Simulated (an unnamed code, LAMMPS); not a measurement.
# How well does each level of theory give the surface energy (computed: mean of the (100), (110) and (111) faces) of bcc Mo?

Reference value: 2.9 J/m² (measured, 0 K, average face, approximate extrapolation to 0 K; as tabulated in Mehl and Papaconstantopoulos (1996), arXiv:mtrl-th/9602003).

Task: Put these levels in order of the surface energy (computed: mean of the (100), (110) and (111) faces) that they give for bcc Mo, smallest first: LDA (unnamed code), PBE (unnamed code), SNAP Mo_Zuo_JPCA2020.quadratic.snap (LAMMPS), r²SCAN (unnamed code).

Result: SNAP Mo_Zuo_JPCA2020.quadratic.snap (2.51 J/m²), PBE (3.01 J/m²), r²SCAN (3.24 J/m²), LDA (3.45 J/m²)

Differences against the reference: SNAP Mo_Zuo_JPCA2020.quadratic.snap -13.4 %, LDA +19.0 %, PBE +3.8 %, r²SCAN +11.7 %.

Computed faces are unreconstructed. Each level is taken at its own relaxed cell. The unnamed code's density-functional and Hartree–Fock values are scalar-relativistic unless marked +SOC, with PAW data made under PBE.

Machine-learned potentials (SNAP Mo_Zuo_JPCA2020.quadratic.snap) are trained on DFT data: a solid inside that data is no test of them.

Differences are worked out from the printed values.
